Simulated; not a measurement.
**NH₃+ (doublet): one geometry, many settings at scale of all distances = 1.513**

What do other methods and options give for NH₃+ (doublet) at this geometry, and how long do they take?

Method: the settings change from run to run; program: unnamed code, Gaussian basis.

12 further runs of the same task are left out: 8 that didn't finish, 4 set aside as unsound or not needed.

### Step 1. The geometry

The geometry derives from a PBE0/def2-TZVP stationary point (not a proven minimum). All distances are scaled together.

4 atoms, charge 1, spin multiplicity 2.

Atoms are counted from 1 here; the program's logs count them from 0.

No contacts short enough for the rule that draws bonds.

### Step 2. CCSDT/6-31G

in.yaml reads:

```yaml
crystal:
  periodic: [false, false, false]
  atoms:
    - {symbol: N, position_ang: [0.000000, 0.000000, 0.000000]}
    - {symbol: H, position_ang: [1.549344, 0.020812, -0.000106]}
    - {symbol: H, position_ang: [-0.792695, 1.331358, -0.004179]}
    - {symbol: H, position_ang: [-0.756648, -1.352170, 0.004285]}
basis:
  gaussian: {orbitals: 6-31G}
total_charge: 1
magnetization: {spin_polarized: false, initial_magnetization: 1}
hamiltonian: {xc: {name: B3LYP}}
correlation: {method: ccsdt, electrons: valence}
output: {forces: true}
```

On the command line:

```
$ dft run in.yaml --threads 1 --pin off --events-out ev --progress --plain --max-ram 2393MiB
```

Output, shortened:

```text
Functional definition: B3LYP
  name "B3LYP"
  cite "Stephens, Devlin, Chabalowski & Frisch, J. Phys. Chem. 98, 11623 (1994) doi:10.1021/j100096a001"
  cite "Becke, Phys. Rev. A 38, 3098 (1988) doi:10.1103/PhysRevA.38.3098"
  cite "Lee, Yang & Parr, Phys. Rev. B 37, 785 (1988) doi:10.1103/PhysRevB.37.785"
  cite "Vosko, Wilk & Nusair, Can. J. Phys. 58, 1200 (1980) doi:10.1139/p80-159"
[...]
345 factors; integrals over basis functions are off by at most 2.2e-8 eV
[...]
mean field -1522.13689819 eV, -55.9374992670 hartree, gradient 8.6e-7 eV, S^2 0.750000; 0 other end points of the search recorded, 0 dependent functions left out
[...]
1 core orbitals not correlated: weight in the atoms' cores, before any rotation towards them, 1.000 or more for the frozen orbitals, at most 0.000 for the correlated occupied ones
reference -1511.95218372 eV, -55.5632179139 hartree; 4, 3 occupied and 10, 11 virtual orbitals, 345 factors
second order -3.66384457 eV of doubles, -0.21850782 eV of singles
cycle   1  -4.01909097 eV  change   -1.4e-1 eV  update   8.0e-2
[...]
cycle  16  -4.61164941 eV  change   -3.7e-8 eV  update   4.5e-7
[...]
Total energy: -1516.56383313 eV, -55.7326929038 hartree
Atom 0 at     0.000000     0.000000     0.000000 Å, force    -0.000003    -0.000000     0.000000 eV/Å
Atom 1 at     1.549344     0.020812    -0.000106 Å, force    -4.539716    -0.060980     0.000311 eV/Å
Atom 2 at    -0.792695     1.331358    -0.004179 Å, force     2.322671    -3.901003     0.012245 eV/Å
Atom 3 at    -0.756648    -1.352170     0.004285 Å, force     2.217048     3.961983    -0.012555 eV/Å
Dipole moment:    -0.000000     0.000000    -0.000000 e Å
```

Wall time 1.8 s (1 thread of Intel Xeon Platinum 8488C, shared host).

From the report: correlation -4.6116 eV; T1 0.032; largest double amplitude 0.12. The orbitals are Kohn-Sham ones, so correlation energy and T1 don't compare with those on Hartree-Fock orbitals.

### Step 3. BCCD(T) on UHF/def2-SVPD

in.yaml, as its differences from that of step 2:

```diff
@@ -8,7 +8,6 @@
 basis:
-  gaussian: {orbitals: 6-31G}
+  gaussian: {orbitals: def2-SVPD}
 total_charge: 1
-magnetization: {spin_polarized: false, initial_magnetization: 1}
-hamiltonian: {xc: {name: B3LYP}}
-correlation: {method: ccsdt, electrons: valence}
+magnetization: {spin_polarized: true, initial_magnetization: 1}
+correlation: {method: bccd_t, electrons: valence}
 output: {forces: true}
```

Launched as before.

Output, shortened:

```text
Functional definition: HF
  name "HF"
  cite "Fock, Z. Phys. 61, 126 (1930) doi:10.1007/BF01340294"
  parent pbe
[...]
431 factors; integrals over basis functions are off by at most 1.4e-3 eV
[...]
mean field -1511.93434385 eV, -55.5625623107 hartree, gradient 9.9e-7 eV, S^2 1.104226; 2 other end points of the search recorded, 0 dependent functions left out
1 core orbitals not correlated: weight in the atoms' cores, before any rotation towards them, 1.000 or more for the frozen orbitals, at most 0.000 for the correlated occupied ones
reference -1511.93434385 eV, -55.5625623107 hartree; 4, 3 occupied and 39, 40 virtual orbitals, 431 factors
second order -4.28362743 eV of doubles, -0.00000000 eV of singles
cycle   1  -4.76661942 eV  change   -4.8e-1 eV  update   8.8e-2
[...]
cycle  15  -5.42806881 eV  change    2.5e-7 eV  update   4.2e-7
perturbative correction -0.22275154 eV, -0.0081859679 hartree
[...]
Total energy: -1517.58516419 eV, -55.7702261279 hartree
Atom 0 at     0.000000     0.000000     0.000000 Å, force    -0.000001     0.000000    -0.000000 eV/Å
Atom 1 at     1.549344     0.020812    -0.000106 Å, force    -4.946790    -0.066448     0.000338 eV/Å
Atom 2 at    -0.792695     1.331358    -0.004179 Å, force     2.530942    -4.250803     0.013343 eV/Å
Atom 3 at    -0.756648    -1.352170     0.004285 Å, force     2.415849     4.317251    -0.013681 eV/Å
Dipole moment:     0.000000    -0.000000     0.000000 e Å
```

Wall time 3.5 s (1 thread of Intel Xeon Platinum 8488C, shared host).

From the report: ⟨S²⟩ of the determinant 1.104 (pure doublet: 0.75); correlation -5.6508 eV; largest double amplitude 0.09.

### Step 4. CASCI(7,5)/6-31G

in.yaml, as its differences from that of step 3:

```diff
@@ -8,6 +8,6 @@
 basis:
-  gaussian: {orbitals: def2-SVPD}
+  gaussian: {orbitals: 6-31G}
 total_charge: 1
-magnetization: {spin_polarized: true, initial_magnetization: 1}
-correlation: {method: bccd_t, electrons: valence}
+magnetization: {spin_polarized: false, initial_magnetization: 1}
+correlation: {active_space: {window: {electrons: 7, orbitals: 5}, fixed_orbitals: true}}
 output: {forces: true}
```

Same command.

Output, shortened:

```text
Functional definition: HF
  name "HF"
  cite "Fock, Z. Phys. 61, 126 (1930) doi:10.1007/BF01340294"
  parent pbe
[...]
228 factors; integrals over basis functions are off by at most 2.8e-4 eV
[...]
mean field -1512.17924339 eV, -55.5715622025 hartree, gradient 3.8e-7 eV, S^2 0.750000; 4 other end points of the search recorded, 0 dependent functions left out
reference -1512.17924339 eV, -55.5715622025 hartree; 5, 4 occupied and 10, 11 virtual orbitals, 228 factors
state -1512.49564997 eV, -55.5831899302 hartree
[...]
Total energy: -1512.49564997 eV, -55.5831899302 hartree
Atom 0 at     0.000000     0.000000     0.000000 Å, force    -0.000003    -0.000000     0.000000 eV/Å
Atom 1 at     1.549344     0.020812    -0.000106 Å, force    -5.441143    -0.073089     0.000372 eV/Å
Atom 2 at    -0.792695     1.331358    -0.004179 Å, force     2.783870    -4.675605     0.014676 eV/Å
Atom 3 at    -0.756648    -1.352170     0.004285 Å, force     2.657275     4.748694    -0.015049 eV/Å
Dipole moment:     0.000000     0.000000    -0.000000 e Å
```

Run time: 0.12 s. Hardware: 1 thread of Intel Xeon Platinum 8488C, shared host.

From the report: 13 determinants; active occupations 2.00, 1.99, 1.99, 1.00, 0.03.

### Step 5. MP2 on UHF/6-31G

in.yaml, as its differences from that of step 4:

```diff
@@ -10,4 +10,4 @@
 total_charge: 1
-magnetization: {spin_polarized: false, initial_magnetization: 1}
-correlation: {active_space: {window: {electrons: 7, orbitals: 5}, fixed_orbitals: true}}
-output: {forces: true}
+magnetization: {spin_polarized: true, initial_magnetization: 1}
+correlation: {method: mp2, electrons: outside_noble_gas}
+scf: {lower_state_search: light}
```

Same command.

Output:

```text
Functional definition: HF
  name "HF"
  cite "Fock, Z. Phys. 61, 126 (1930) doi:10.1007/BF01340294"
  parent pbe
  exchange = exact_x
  correlation = 0
228 factors; integrals over basis functions are off by at most 2.8e-4 eV
mean field evaluation 1: about -1508.3471 eV, gradient 2.7e1 eV
mean field evaluation 2: about -1508.3470 eV, gradient 2.7e1 eV
mean field evaluation 4: about -1512.2956 eV, gradient 1.8e0 eV
mean field evaluation 8: about -1512.5861 eV, gradient 3.9e-1 eV
mean field evaluation 16: about -1512.5944 eV, gradient 6.3e-7 eV
mean field evaluation 32: about -1512.4210 eV, gradient 1.1e0 eV
mean field -1512.59441929 eV, -55.5868196354 hartree, gradient 6.3e-7 eV, S^2 1.128801; 2 other end points of the search recorded, 0 dependent functions left out
1 core orbitals not correlated: weight in the atoms' cores, before any rotation towards them, 1.000 or more for the frozen orbitals, at most 0.000 for the correlated occupied ones
reference -1512.59441929 eV, -55.5868196354 hartree; 4, 3 occupied and 10, 11 virtual orbitals, 228 factors
second order -2.74411157 eV of doubles, -0.00000000 eV of singles
Total energy: -1515.33853086 eV, -55.6876638757 hartree
```

Wall time 0.09 s (1 thread of Intel Xeon Platinum 8488C, shared host).

From the report: ⟨S²⟩ of the determinant 1.129 (pure doublet: 0.75).

### Step 6. HF/cc-pVDZ

in.yaml, as its differences from that of step 5:

```diff
@@ -8,6 +8,6 @@
 basis:
-  gaussian: {orbitals: 6-31G}
+  gaussian: {orbitals: cc-pVDZ, point_charges: [{charge: -0.50, position_ang: [5.749, -0.999, 0.689]}]}
 total_charge: 1
 magnetization: {spin_polarized: true, initial_magnetization: 1}
-correlation: {method: mp2, electrons: outside_noble_gas}
-scf: {lower_state_search: light}
+hamiltonian: {xc: hf}
+output: {orbitals: {seedname: orbitals}}
```

Same command.

Output:

```text
Functional definition: HF
  name "HF"
  cite "Fock, Z. Phys. 61, 126 (1930) doi:10.1007/BF01340294"
  parent pbe
  exchange = exact_x
  correlation = 0
277 factors; integrals over basis functions are off by at most 4.3e-4 eV
mean field evaluation 1: about -1510.1620 eV, gradient 2.8e1 eV
mean field evaluation 2: about -1510.1624 eV, gradient 2.8e1 eV
mean field evaluation 4: about -1514.2869 eV, gradient 1.9e0 eV
mean field evaluation 8: about -1514.5334 eV, gradient 2.8e-1 eV
mean field evaluation 16: about -1510.4091 eV, gradient 1.7e1 eV
mean field evaluation 32: about -1504.8025 eV, gradient 5.1e0 eV
mean field -1514.53718505 eV, -55.6582149603 hartree, gradient 1.8e-5 eV, S^2 1.081959; 0 other end points of the search recorded, 0 dependent functions left out
reference -1514.53718505 eV, -55.6582149603 hartree; 5, 4 occupied and 24, 25 virtual orbitals, 277 factors
Total energy: -1514.53718505 eV, -55.6582149603 hartree
```

Wall time 0.12 s (1 thread of Intel Xeon Platinum 8488C, shared host).

From the report: ⟨S²⟩ of the determinant 1.082 (pure doublet: 0.75).

### Step 7. BCCD on ROHF/6-31G

in.yaml reads:

```yaml
crystal:
  periodic: [false, false, false]
  atoms:
    - {symbol: N, position_ang: [0.000000, 0.000000, 0.000000]}
    - {symbol: H, position_ang: [1.549344, 0.020812, -0.000106]}
    - {symbol: H, position_ang: [-0.792695, 1.331358, -0.004179]}
    - {symbol: H, position_ang: [-0.756648, -1.352170, 0.004285]}
basis:
  gaussian: {orbitals: 6-31G}
total_charge: 1
magnetization: {spin_polarized: false, initial_magnetization: 1}
correlation: {method: bccd, electrons: valence}
accuracy: high
```

Same command.

Output, shortened:

```text
Functional definition: HF
  name "HF"
  cite "Fock, Z. Phys. 61, 126 (1930) doi:10.1007/BF01340294"
  parent pbe
[...]
345 factors; integrals over basis functions are off by at most 1.2e-8 eV
[...]
mean field -1512.17924278 eV, -55.5715621803 hartree, gradient 1.0e-8 eV, S^2 0.750000; 4 other end points of the search recorded, 0 dependent functions left out
[...]
1 core orbitals not correlated: weight in the atoms' cores, before any rotation towards them, 1.000 or more for the frozen orbitals, at most 0.000 for the correlated occupied ones
reference -1512.17924278 eV, -55.5715621803 hartree; 4, 3 occupied and 10, 11 virtual orbitals, 345 factors
second order -3.43179281 eV of doubles, -0.03991288 eV of singles
cycle   1  -3.81288714 eV  change   -3.4e-1 eV  update   8.1e-2
[...]
cycle  27  -4.25957226 eV  change   4.9e-10 eV  update  3.7e-10
Total energy: -1516.43881504 eV, -55.7280985737 hartree
```

Run time: 0.45 s. Hardware: 1 thread of Intel Xeon Platinum 8488C, shared host.

From the report: correlation -4.2596 eV; largest double amplitude 0.11.

### Step 8. BCCD(T)/6-31G

in.yaml, as its differences from that of step 7:

```diff
@@ -10,4 +10,4 @@
 total_charge: 1
-magnetization: {spin_polarized: false, initial_magnetization: 1}
-correlation: {method: bccd, electrons: valence}
-accuracy: high
+magnetization: {spin_polarized: true, initial_magnetization: 1}
+hamiltonian: {xc: {name: B3LYP}}
+correlation: {method: bccd_t, electrons: valence}
```

The command is unchanged.

Output, shortened:

```text
Functional definition: B3LYP
  name "B3LYP"
  cite "Stephens, Devlin, Chabalowski & Frisch, J. Phys. Chem. 98, 11623 (1994) doi:10.1021/j100096a001"
  cite "Becke, Phys. Rev. A 38, 3098 (1988) doi:10.1103/PhysRevA.38.3098"
  cite "Lee, Yang & Parr, Phys. Rev. B 37, 785 (1988) doi:10.1103/PhysRevB.37.785"
  cite "Vosko, Wilk & Nusair, Can. J. Phys. 58, 1200 (1980) doi:10.1139/p80-159"
[...]
228 factors; integrals over basis functions are off by at most 2.8e-4 eV
[...]
mean field -1522.19868344 eV, -55.9397698330 hartree, gradient 4.6e-6 eV, S^2 0.778767; 0 other end points of the search recorded, 0 dependent functions left out
1 core orbitals not correlated: weight in the atoms' cores, before any rotation towards them, 1.000 or more for the frozen orbitals, at most 0.000 for the correlated occupied ones
reference -1512.13160546 eV, -55.5698115411 hartree; 4, 3 occupied and 10, 11 virtual orbitals, 228 factors
second order -3.58893749 eV of doubles, -0.19711845 eV of singles
cycle   1  -3.90207878 eV  change   -1.2e-1 eV  update   6.8e-2
[...]
cycle  12  -4.29568409 eV  change   -4.9e-6 eV  update   5.6e-6
perturbative correction -0.11677030 eV, -0.0042912293 hartree
Total energy: -1516.54405985 eV, -55.7319662491 hartree
```

Wall time 0.6 s (1 thread of Intel Xeon Platinum 8488C, shared host).

From the report: ⟨S²⟩ of the determinant 0.779 (pure doublet: 0.75); correlation -4.4125 eV; largest double amplitude 0.11.

### Step 9. NEVPT4(SD)(3,3)/6-31G*

in.yaml, as its differences from that of step 8:

```diff
@@ -8,6 +8,5 @@
 basis:
-  gaussian: {orbitals: 6-31G}
+  gaussian: {orbitals: "6-31G*"}
 total_charge: 1
-magnetization: {spin_polarized: true, initial_magnetization: 1}
-hamiltonian: {xc: {name: B3LYP}}
-correlation: {method: bccd_t, electrons: valence}
+magnetization: {spin_polarized: false, initial_magnetization: 1}
+correlation: {method: fic_nevpt4_sd, electrons: outside_noble_gas, active_space: {window: {electrons: 3, orbitals: 3}}}
```

The command is unchanged.

Output:

```text
Functional definition: HF
  name "HF"
  cite "Fock, Z. Phys. 61, 126 (1930) doi:10.1007/BF01340294"
  parent pbe
  exchange = exact_x
  correlation = 0
231 factors; integrals over basis functions are off by at most 9.3e-4 eV
mean field evaluation 1: about -1508.4977 eV, gradient 3.8e1 eV
mean field evaluation 2: about -1508.4972 eV, gradient 3.8e1 eV
mean field evaluation 4: about -1512.3406 eV, gradient 1.6e0 eV
mean field evaluation 8: about -1512.3597 eV, gradient 2.0e-4 eV
mean field evaluation 16: about -1508.2030 eV, gradient 1.9e-2 eV
mean field evaluation 32: about -1508.3757 eV, gradient 2.2e0 eV
mean field -1512.35972176 eV, -55.5781946606 hartree, gradient 7.9e-7 eV, S^2 0.750000; 4 other end points of the search recorded, 0 dependent functions left out
reference -1512.35972176 eV, -55.5781946606 hartree; 5, 4 occupied and 16, 17 virtual orbitals, 231 factors
state -1513.38381544 eV, -55.6158294091 hartree
state -1513.38381544 eV, -55.6158294091 hartree; corrected -1517.89741149 eV, -55.7817010044 hartree
Total energy: -1517.89741149 eV, -55.7817010044 hartree
```

It took 0.33 s on 1 thread of Intel Xeon Platinum 8488C, shared host.

From the report: 5 determinants; active occupations 1.91, 1.00, 0.09.

### Step 10. NEVPT4(SD)(1,9)/6-31G

in.yaml, as its differences from that of step 9:

```diff
@@ -8,5 +8,5 @@
 basis:
-  gaussian: {orbitals: "6-31G*"}
+  gaussian: {orbitals: 6-31G}
 total_charge: 1
 magnetization: {spin_polarized: false, initial_magnetization: 1}
-correlation: {method: fic_nevpt4_sd, electrons: outside_noble_gas, active_space: {window: {electrons: 3, orbitals: 3}}}
+correlation: {method: fic_nevpt4_sd, electrons: outside_noble_gas, active_space: {window: {electrons: 1, orbitals: 9}, states: [{multiplicity: 2, weights: [1, 1]}], root: 1}}
```

Launched as before.

Output, shortened:

```text
Functional definition: HF
  name "HF"
  cite "Fock, Z. Phys. 61, 126 (1930) doi:10.1007/BF01340294"
  parent pbe
[...]
345 factors; integrals over basis functions are off by at most 2.2e-8 eV
[...]
mean field -1512.17924277 eV, -55.5715621797 hartree, gradient 3.8e-7 eV, S^2 0.750000; 4 other end points of the search recorded, 0 dependent functions left out
reference -1512.17924277 eV, -55.5715621797 hartree; 5, 4 occupied and 10, 11 virtual orbitals, 345 factors
state -1511.69032708 eV, -55.5535948598 hartree
state -1507.12306810 eV, -55.3857511879 hartree
state -1511.69032708 eV, -55.5535948598 hartree; corrected -1516.01697586 eV, -55.7125962695 hartree
state -1507.12306810 eV, -55.3857511879 hartree; corrected -1511.55847504 eV, -55.5487493865 hartree
WARN: 7 active orbitals are nearly empty or full. The corrections depend on them more than the energy does, and are more stable in an active space without them
Total energy: -1511.55847504 eV, -55.5487493865 hartree
```

Wall time 1.9 s (1 thread of Intel Xeon Platinum 8488C, shared host); peak memory 0.31 GiB.

From the report: The report marks this result as in doubt.

### Step 11. All runs side by side

Where basis and cores are those of an earlier FCI/6-31G run (-1516.5911 eV), and the state is the same kind, the miss against it is given. † marks a result that the program doubts.

```csv
level,correlated,functions,energy (eV),from FCI (meV),time
CCSDT/6-31G (on B3LYP orbitals),valence,15,-1516.5638,27.3,1.8 s
BCCD(T) on UHF/def2-SVPD,valence,44,-1517.5852,,3.5 s
"CASCI(7,5)/6-31G",,15,-1512.4956,4095.5,0.12 s
MP2 on UHF/6-31G,outside noble gas,15,-1515.3385,1252.6,0.09 s
HF/cc-pVDZ (beside a point charge),,29,-1514.5372,,0.12 s
BCCD on ROHF/6-31G,valence,15,-1516.4388,152.3,0.45 s
BCCD(T)/6-31G (on B3LYP orbitals),valence,15,-1516.5441,47.1,0.6 s
"NEVPT4(SD)(3,3)/6-31G*",outside noble gas,21,-1517.8974,,0.33 s
"NEVPT4(SD)(1,9)/6-31G (excited root 1 of an average) †",outside noble gas,15,-1511.5585,,1.9 s
```

### Step 12. What came out

```
quantity                            value
    runs                                9
quickest         MP2 on UHF/6-31G, 0.09 s
 slowest  BCCD(T) on UHF/def2-SVPD, 3.5 s
```

**Reading.** Total energies in different bases, with other cores or another treatment of relativity can't be set against each other. BCCD(T) on UHF/def2-SVPD took 39 times as long as MP2 on UHF/6-31G; the jobs differ in more than the method. Among the correlated runs with a miss given, it spans +27 to +1253 meV. Hartree-Fock, CASSCF and CASCI lack dynamic correlation by design. Cores frozen from Kohn-Sham orbitals shift the total energy.
